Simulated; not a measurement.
# BSiH₂ (doublet): PBE, BLYP, r2SCAN, B97M-V, PBE0, B3LYP, wB97M-V, B2PLYP over vertical spin and charge gaps, def2-QZVPP, part 2 of 3

Gaussian basis; def2-QZVPP, all electrons in the functionals, frozen cores in the correlation of double hybrids and RPA. Earlier steps stand in the parts before.

## (14) B97M-V, charge 0, doublet

The input, in.yaml:

```yaml
crystal:
  periodic: [false, false, false]
  atoms:
    - {symbol: Si, position_ang: [-0.085001, 0.000000, 0.494288]}
    - {symbol: B, position_ang: [0.088473, -0.000001, -1.451856]}
    - {symbol: H, position_ang: [0.709774, -1.206838, 0.899706]}
    - {symbol: H, position_ang: [0.709775, 1.206839, 0.899704]}
basis:
  gaussian: {orbitals: "def2-QZVPP.json"}
magnetization: {spin_polarized: true, initial_magnetization: 1}
hamiltonian: {xc: {name: B97M-V}}
```

Launch:

```
dft run in.yaml --threads 1 --pin off --events-out ev --progress --plain --max-ram 2393MiB
```

The program printed (excerpt; [...] marks lines left out):

```text
Functional definition: B97M-V
  name "B97M-V"
  cite "Mardirossian & Head-Gordon, J. Chem. Phys. 142, 074111 (2015) doi:10.1063/1.4907719"
  cite "Becke, J. Chem. Phys. 107, 8554 (1997) doi:10.1063/1.475007"
  cite "Vydrov & Van Voorhis, J. Chem. Phys. 133, 244103 (2010) doi:10.1063/1.3521275"
  # Of w^i u^j: cxij and so on, Table III.
[...]
  gx(w, u) = cx00 + cx01*u + cx02*u^2 + (cx10 + cx11*u)*w
[...]
  gos(w, u) = cos00 + cos01*u + cos03*u^3 + cos10*w + cos32*w^3*u^2
[...]
      + integral(e_c_pw_mod_opposite_spin*gos(b97_w_opposite, b97_u_opposite)) + vv10(b, c)
678 factors; their error is unknown
[...]
mean field -8580.22236001 eV, -315.3173558469 hartree, gradient 2.8e-5 eV, S^2 0.760458; 7 other end points of the search recorded, 0 dependent functions left out
reference -8580.22242213 eV, -315.3173581295 hartree; 11, 10 occupied and 176, 177 virtual orbitals, 678 factors
Total energy: -8580.22242213 eV, -315.3173581295 hartree
```

Run time: 39 s. Hardware: 1 thread of Arm Neoverse V1, shared host; peak memory 0.41 GiB.

From the report: ⟨S²⟩ of the determinant 0.760 (pure doublet: 0.75).

## (15) B97M-V, charge 0, quartet

Changes to in.yaml since step 14:

```diff
@@ -9,3 +9,3 @@
   gaussian: {orbitals: "def2-QZVPP.json"}
-magnetization: {spin_polarized: true, initial_magnetization: 1}
+magnetization: {spin_polarized: true, initial_magnetization: 3}
 hamiltonian: {xc: {name: B97M-V}}
```

Launched as before.

The program printed (excerpt; [...] marks lines left out):

```text
Functional definition: B97M-V
  name "B97M-V"
  cite "Mardirossian & Head-Gordon, J. Chem. Phys. 142, 074111 (2015) doi:10.1063/1.4907719"
  cite "Becke, J. Chem. Phys. 107, 8554 (1997) doi:10.1063/1.475007"
  cite "Vydrov & Van Voorhis, J. Chem. Phys. 133, 244103 (2010) doi:10.1063/1.3521275"
  # Of w^i u^j: cxij and so on, Table III.
[...]
  gx(w, u) = cx00 + cx01*u + cx02*u^2 + (cx10 + cx11*u)*w
[...]
  gos(w, u) = cos00 + cos01*u + cos03*u^3 + cos10*w + cos32*w^3*u^2
[...]
      + integral(e_c_pw_mod_opposite_spin*gos(b97_w_opposite, b97_u_opposite)) + vv10(b, c)
678 factors; their error is unknown
[...]
mean field -8579.00668677 eV, -315.2726806794 hartree, gradient 2.5e-5 eV, S^2 3.755497; 4 other end points of the search recorded, 0 dependent functions left out
reference -8579.00675391 eV, -315.2726831464 hartree; 12, 9 occupied and 175, 178 virtual orbitals, 678 factors
Total energy: -8579.00675391 eV, -315.2726831464 hartree
```

It took 31 s on 1 thread of Arm Neoverse V1, shared host; peak memory 0.41 GiB.

From the report: ⟨S²⟩ of the determinant 3.755 (pure quartet: 3.75).

From charge 0, doublet: +28.0 kcal/mol.

## (16) B97M-V, charge 1, singlet

Changes to in.yaml since step 15:

```diff
@@ -9,3 +9,4 @@
   gaussian: {orbitals: "def2-QZVPP.json"}
-magnetization: {spin_polarized: true, initial_magnetization: 3}
+total_charge: 1
+magnetization: {spin_polarized: true, initial_magnetization: 0}
 hamiltonian: {xc: {name: B97M-V}}
```

Same command.

The program printed (excerpt; [...] marks lines left out):

```text
Functional definition: B97M-V
  name "B97M-V"
  cite "Mardirossian & Head-Gordon, J. Chem. Phys. 142, 074111 (2015) doi:10.1063/1.4907719"
  cite "Becke, J. Chem. Phys. 107, 8554 (1997) doi:10.1063/1.475007"
  cite "Vydrov & Van Voorhis, J. Chem. Phys. 133, 244103 (2010) doi:10.1063/1.3521275"
  # Of w^i u^j: cxij and so on, Table III.
[...]
  gx(w, u) = cx00 + cx01*u + cx02*u^2 + (cx10 + cx11*u)*w
[...]
  gos(w, u) = cos00 + cos01*u + cos03*u^3 + cos10*w + cos32*w^3*u^2
[...]
      + integral(e_c_pw_mod_opposite_spin*gos(b97_w_opposite, b97_u_opposite)) + vv10(b, c)
678 factors; their error is unknown
[...]
mean field -8571.46608266 eV, -314.9955685895 hartree, gradient 8.4e-5 eV, S^2 0.694795; 3 other end points of the search recorded, 0 dependent functions left out
reference -8571.46614862 eV, -314.9955710133 hartree; 10, 10 occupied and 177, 177 virtual orbitals, 678 factors
Total energy: -8571.46614862 eV, -314.9955710133 hartree
```

It took 54 s on 1 thread of Arm Neoverse V1, shared host; peak memory 0.46 GiB.

From the report: ⟨S²⟩ of the determinant 0.695 (pure singlet: 0.00). The determinant of B97M-V (⟨S²⟩ 0.69) is far from a pure spin state, so its energy mixes those of several spin states; that is harmless only where they are near-degenerate.

From charge 0, doublet: +201.9 kcal/mol.

## (17) B97M-V, charge 1, triplet

Changes to in.yaml since step 16:

```diff
@@ -10,3 +10,3 @@
 total_charge: 1
-magnetization: {spin_polarized: true, initial_magnetization: 0}
+magnetization: {spin_polarized: true, initial_magnetization: 2}
 hamiltonian: {xc: {name: B97M-V}}
```

The command is unchanged.

The program printed (excerpt; [...] marks lines left out):

```text
Functional definition: B97M-V
  name "B97M-V"
  cite "Mardirossian & Head-Gordon, J. Chem. Phys. 142, 074111 (2015) doi:10.1063/1.4907719"
  cite "Becke, J. Chem. Phys. 107, 8554 (1997) doi:10.1063/1.475007"
  cite "Vydrov & Van Voorhis, J. Chem. Phys. 133, 244103 (2010) doi:10.1063/1.3521275"
  # Of w^i u^j: cxij and so on, Table III.
[...]
  gx(w, u) = cx00 + cx01*u + cx02*u^2 + (cx10 + cx11*u)*w
[...]
  gos(w, u) = cos00 + cos01*u + cos03*u^3 + cos10*w + cos32*w^3*u^2
[...]
      + integral(e_c_pw_mod_opposite_spin*gos(b97_w_opposite, b97_u_opposite)) + vv10(b, c)
678 factors; their error is unknown
[...]
mean field -8571.41232469 eV, -314.9935930203 hartree, gradient 4.3e-5 eV, S^2 2.006586; 0 other end points of the search recorded, 0 dependent functions left out
reference -8571.41239357 eV, -314.9935955518 hartree; 11, 9 occupied and 176, 178 virtual orbitals, 678 factors
Total energy: -8571.41239357 eV, -314.9935955518 hartree
```

Run time: 13 s. Hardware: 1 thread of Arm Neoverse V1, shared host; peak memory 0.28 GiB.

From the report: ⟨S²⟩ of the determinant 2.007 (pure triplet: 2.00).

From charge 0, doublet: +203.2 kcal/mol.

## (18) PBE0, charge 0, doublet

Changes to in.yaml since step 17:

```diff
@@ -9,4 +9,4 @@
   gaussian: {orbitals: "def2-QZVPP.json"}
-total_charge: 1
-magnetization: {spin_polarized: true, initial_magnetization: 2}
-hamiltonian: {xc: {name: B97M-V}}
+magnetization: {spin_polarized: true, initial_magnetization: 1}
+hamiltonian: {xc: {name: PBE0}}
+output: {orbitals: {seedname: orbitals}}
```

Same command.

The program printed (excerpt; [...] marks lines left out):

```text
Functional definition: PBE0
  name "PBE0"
  cite "Adamo & Barone, J. Chem. Phys. 110, 6158 (1999) doi:10.1063/1.478522"
  cite "Perdew, Burke & Ernzerhof, Phys. Rev. Lett. 77, 3865 (1996) doi:10.1103/PhysRevLett.77.3865"
  parent pbe
[...]
698 factors; their error is unknown
[...]
mean field -8577.39506924 eV, -315.2134548276 hartree, gradient 3.3e-5 eV, S^2 0.813977; 3 other end points of the search recorded, 0 dependent functions left out
reference -8577.39510188 eV, -315.2134560267 hartree; 11, 10 occupied and 176, 177 virtual orbitals, 698 factors
Total energy: -8577.39510188 eV, -315.2134560267 hartree
```

Wall time 10 s (1 thread of Arm Neoverse V1, shared host); peak memory 0.31 GiB.

From the report: ⟨S²⟩ of the determinant 0.814 (pure doublet: 0.75).

## (19) PBE0, charge 0, quartet

Changes to in.yaml since step 18:

```diff
@@ -9,3 +9,3 @@
   gaussian: {orbitals: "def2-QZVPP.json"}
-magnetization: {spin_polarized: true, initial_magnetization: 1}
+magnetization: {spin_polarized: true, initial_magnetization: 3}
 hamiltonian: {xc: {name: PBE0}}
```

Same command.

The program printed (excerpt; [...] marks lines left out):

```text
Functional definition: PBE0
  name "PBE0"
  cite "Adamo & Barone, J. Chem. Phys. 110, 6158 (1999) doi:10.1063/1.478522"
  cite "Perdew, Burke & Ernzerhof, Phys. Rev. Lett. 77, 3865 (1996) doi:10.1103/PhysRevLett.77.3865"
  parent pbe
[...]
698 factors; their error is unknown
[...]
mean field -8576.34962234 eV, -315.1750353625 hartree, gradient 2.0e-5 eV, S^2 3.755691; 1 other end points of the search recorded, 0 dependent functions left out
reference -8576.34965841 eV, -315.1750366880 hartree; 12, 9 occupied and 175, 178 virtual orbitals, 698 factors
Total energy: -8576.34965841 eV, -315.1750366880 hartree
```

Run time: 6 s. Hardware: 1 thread of Arm Neoverse V1, shared host; peak memory 0.31 GiB.

From the report: ⟨S²⟩ of the determinant 3.756 (pure quartet: 3.75).

From charge 0, doublet: +24.1 kcal/mol.

## (20) PBE0, charge 1, singlet

Changes to in.yaml since step 19:

```diff
@@ -9,3 +9,4 @@
   gaussian: {orbitals: "def2-QZVPP.json"}
-magnetization: {spin_polarized: true, initial_magnetization: 3}
+total_charge: 1
+magnetization: {spin_polarized: true, initial_magnetization: 0}
 hamiltonian: {xc: {name: PBE0}}
```

The command is unchanged.

The program printed (excerpt; [...] marks lines left out):

```text
Functional definition: PBE0
  name "PBE0"
  cite "Adamo & Barone, J. Chem. Phys. 110, 6158 (1999) doi:10.1063/1.478522"
  cite "Perdew, Burke & Ernzerhof, Phys. Rev. Lett. 77, 3865 (1996) doi:10.1103/PhysRevLett.77.3865"
  parent pbe
[...]
698 factors; their error is unknown
[...]
mean field -8568.79576475 eV, -314.8974362161 hartree, gradient 2.1e-5 eV, S^2 0.840661; 5 other end points of the search recorded, 0 dependent functions left out
reference -8568.79579950 eV, -314.8974374933 hartree; 10, 10 occupied and 177, 177 virtual orbitals, 698 factors
Total energy: -8568.79579950 eV, -314.8974374933 hartree
```

Run time: 21 s. Hardware: 1 thread of Arm Neoverse V1, shared host; peak memory 0.43 GiB.

From the report: ⟨S²⟩ of the determinant 0.841 (pure singlet: 0.00). The determinant of PBE0 (⟨S²⟩ 0.84) is far from a pure spin state, so its energy mixes those of several spin states; that is harmless only where they are near-degenerate.

From charge 0, doublet: +198.3 kcal/mol.

## (21) PBE0, charge 1, triplet

Changes to in.yaml since step 20:

```diff
@@ -10,3 +10,3 @@
 total_charge: 1
-magnetization: {spin_polarized: true, initial_magnetization: 0}
+magnetization: {spin_polarized: true, initial_magnetization: 2}
 hamiltonian: {xc: {name: PBE0}}
```

The command is unchanged.

The program printed (excerpt; [...] marks lines left out):

```text
Functional definition: PBE0
  name "PBE0"
  cite "Adamo & Barone, J. Chem. Phys. 110, 6158 (1999) doi:10.1063/1.478522"
  cite "Perdew, Burke & Ernzerhof, Phys. Rev. Lett. 77, 3865 (1996) doi:10.1103/PhysRevLett.77.3865"
  parent pbe
[...]
698 factors; their error is unknown
[...]
mean field -8568.73467875 eV, -314.8951913471 hartree, gradient 3.7e-5 eV, S^2 2.007729; 1 other end points of the search recorded, 0 dependent functions left out
reference -8568.73471479 eV, -314.8951926715 hartree; 11, 9 occupied and 176, 178 virtual orbitals, 698 factors
Total energy: -8568.73471479 eV, -314.8951926715 hartree
```

It took 5.5 s on 1 thread of Arm Neoverse V1, shared host; peak memory 0.31 GiB.

From the report: ⟨S²⟩ of the determinant 2.008 (pure triplet: 2.00).

From charge 0, doublet: +199.7 kcal/mol.

## (22) B3LYP, charge 0, doublet

Changes to in.yaml since step 21:

```diff
@@ -9,5 +9,3 @@
   gaussian: {orbitals: "def2-QZVPP.json"}
-total_charge: 1
-magnetization: {spin_polarized: true, initial_magnetization: 2}
-hamiltonian: {xc: {name: PBE0}}
-output: {orbitals: {seedname: orbitals}}
+magnetization: {spin_polarized: true, initial_magnetization: 1}
+hamiltonian: {xc: {name: B3LYP}}
```

The command is unchanged.

The program printed (excerpt; [...] marks lines left out):

```text
Functional definition: B3LYP
  name "B3LYP"
  cite "Stephens, Devlin, Chabalowski & Frisch, J. Phys. Chem. 98, 11623 (1994) doi:10.1021/j100096a001"
  cite "Becke, Phys. Rev. A 38, 3098 (1988) doi:10.1103/PhysRevA.38.3098"
  cite "Lee, Yang & Parr, Phys. Rev. B 37, 785 (1988) doi:10.1103/PhysRevB.37.785"
  cite "Vosko, Wilk & Nusair, Can. J. Phys. 58, 1200 (1980) doi:10.1139/p80-159"
[...]
693 factors; their error is unknown
[...]
mean field -8582.62476872 eV, -315.4056427384 hartree, gradient 3.0e-5 eV, S^2 0.780360; 5 other end points of the search recorded, 0 dependent functions left out
reference -8582.62499833 eV, -315.4056511766 hartree; 11, 10 occupied and 176, 177 virtual orbitals, 693 factors
Total energy: -8582.62499833 eV, -315.4056511766 hartree
```

It took 10 s on 1 thread of Arm Neoverse V1, shared host; peak memory 0.31 GiB.

From the report: ⟨S²⟩ of the determinant 0.780 (pure doublet: 0.75).

## (23) B3LYP, charge 0, quartet

Changes to in.yaml since step 22:

```diff
@@ -9,3 +9,3 @@
   gaussian: {orbitals: "def2-QZVPP.json"}
-magnetization: {spin_polarized: true, initial_magnetization: 1}
+magnetization: {spin_polarized: true, initial_magnetization: 3}
 hamiltonian: {xc: {name: B3LYP}}
```

Same command.

The program printed (excerpt; [...] marks lines left out):

```text
Functional definition: B3LYP
  name "B3LYP"
  cite "Stephens, Devlin, Chabalowski & Frisch, J. Phys. Chem. 98, 11623 (1994) doi:10.1021/j100096a001"
  cite "Becke, Phys. Rev. A 38, 3098 (1988) doi:10.1103/PhysRevA.38.3098"
  cite "Lee, Yang & Parr, Phys. Rev. B 37, 785 (1988) doi:10.1103/PhysRevB.37.785"
  cite "Vosko, Wilk & Nusair, Can. J. Phys. 58, 1200 (1980) doi:10.1139/p80-159"
[...]
693 factors; their error is unknown
[...]
mean field -8581.35615122 eV, -315.3590219051 hartree, gradient 9.8e-6 eV, S^2 3.754425; 1 other end points of the search recorded, 0 dependent functions left out
reference -8581.35638169 eV, -315.3590303747 hartree; 12, 9 occupied and 175, 178 virtual orbitals, 693 factors
Total energy: -8581.35638169 eV, -315.3590303747 hartree
```

Wall time 6.5 s (1 thread of Arm Neoverse V1, shared host); peak memory 0.31 GiB.

From the report: ⟨S²⟩ of the determinant 3.754 (pure quartet: 3.75).

From charge 0, doublet: +29.3 kcal/mol.

## (24) B3LYP, charge 1, singlet

Changes to in.yaml since step 23:

```diff
@@ -9,3 +9,4 @@
   gaussian: {orbitals: "def2-QZVPP.json"}
-magnetization: {spin_polarized: true, initial_magnetization: 3}
+total_charge: 1
+magnetization: {spin_polarized: true, initial_magnetization: 0}
 hamiltonian: {xc: {name: B3LYP}}
```

Launched as before.

The program printed (excerpt; [...] marks lines left out):

```text
Functional definition: B3LYP
  name "B3LYP"
  cite "Stephens, Devlin, Chabalowski & Frisch, J. Phys. Chem. 98, 11623 (1994) doi:10.1021/j100096a001"
  cite "Becke, Phys. Rev. A 38, 3098 (1988) doi:10.1103/PhysRevA.38.3098"
  cite "Lee, Yang & Parr, Phys. Rev. B 37, 785 (1988) doi:10.1103/PhysRevB.37.785"
  cite "Vosko, Wilk & Nusair, Can. J. Phys. 58, 1200 (1980) doi:10.1139/p80-159"
[...]
693 factors; their error is unknown
[...]
mean field -8573.95410088 eV, -315.0870015724 hartree, gradient 1.3e-5 eV, S^2 0.787753; 5 other end points of the search recorded, 0 dependent functions left out
reference -8573.95433240 eV, -315.0870100809 hartree; 10, 10 occupied and 177, 177 virtual orbitals, 693 factors
Total energy: -8573.95433240 eV, -315.0870100809 hartree
```

It took 21 s on 1 thread of Arm Neoverse V1, shared host; peak memory 0.43 GiB.

From the report: ⟨S²⟩ of the determinant 0.788 (pure singlet: 0.00). The determinant of B3LYP (⟨S²⟩ 0.79) is far from a pure spin state, so its energy mixes those of several spin states; that is harmless only where they are near-degenerate.

From charge 0, doublet: +200.0 kcal/mol.

## (25) B3LYP, charge 1, triplet

Changes to in.yaml since step 24:

```diff
@@ -10,3 +10,3 @@
 total_charge: 1
-magnetization: {spin_polarized: true, initial_magnetization: 0}
+magnetization: {spin_polarized: true, initial_magnetization: 2}
 hamiltonian: {xc: {name: B3LYP}}
```

Launched as before.

The program printed (excerpt; [...] marks lines left out):

```text
Functional definition: B3LYP
  name "B3LYP"
  cite "Stephens, Devlin, Chabalowski & Frisch, J. Phys. Chem. 98, 11623 (1994) doi:10.1021/j100096a001"
  cite "Becke, Phys. Rev. A 38, 3098 (1988) doi:10.1103/PhysRevA.38.3098"
  cite "Lee, Yang & Parr, Phys. Rev. B 37, 785 (1988) doi:10.1103/PhysRevB.37.785"
  cite "Vosko, Wilk & Nusair, Can. J. Phys. 58, 1200 (1980) doi:10.1139/p80-159"
[...]
693 factors; their error is unknown
[...]
mean field -8573.84080698 eV, -315.0828380983 hartree, gradient 5.7e-5 eV, S^2 2.005255; 1 other end points of the search recorded, 0 dependent functions left out
reference -8573.84103908 eV, -315.0828466278 hartree; 11, 9 occupied and 176, 178 virtual orbitals, 693 factors
Total energy: -8573.84103908 eV, -315.0828466278 hartree
```

Run time: 6 s. Hardware: 1 thread of Arm Neoverse V1, shared host; peak memory 0.3 GiB.

From the report: ⟨S²⟩ of the determinant 2.005 (pure triplet: 2.00).

From charge 0, doublet: +202.6 kcal/mol.

(Continued in part 3 of 3.)
